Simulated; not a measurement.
With the unnamed program at the PBE+D3(BJ) level (PAW), Fe in the bcc (W type) structure (Im-3m) relaxes to a = 2.804 Å.

Electronic character: metallic (no gap). The magnetic state found is ferromagnetic.

The bulk modulus is 209 GPa. The relaxed-ion elastic constants in GPa are C11 = 305, C12 = 164, C44 = 128. The elastic constants imply a Debye temperature near 518 K.

Measured, for comparison: a (Å) 2.853 [static lattice; 0 K; as given in Daniel Mejia-Rodriguez, S. B. Trickey, Physical review. B. (2018), arXiv:1807.09216] against 2.804; B₀ (GPa) 174 [static lattice; 0 K; as given in H. Levämäki, M. P. J. Punkkinen, K. Kokko et al., Physical Review B (2014), arXiv:1402.3671] against 209; C11 (GPa) 243 [0 K or low temperature; 4 K; as given in Xianwei Sha, R. E. Cohen, Physical Review B (2006), arXiv:cond-mat/0612308] against 305. The calculation is for a static lattice.

The PBE+D3(BJ) relaxation kept the symmetry of its start. Spin order of the final state: ferromagnetic, chosen from 3 collinear starts compared on coarse meshes (ties went to the first, and starts can fall back to one state), not a proven ground state. Textbook magnetic order: ferromagnetic. The pairwise dispersion correction was not fitted to metals. As this level gives no gap, shear constants depend on the k-mesh and smearing (Fermi–Dirac, 0.1 eV here). On the denser mesh and wider smearing of the elastic run this cell carries a stress of 0.4 GPa.

Potentials: the earlier of the program's two PAW sets.
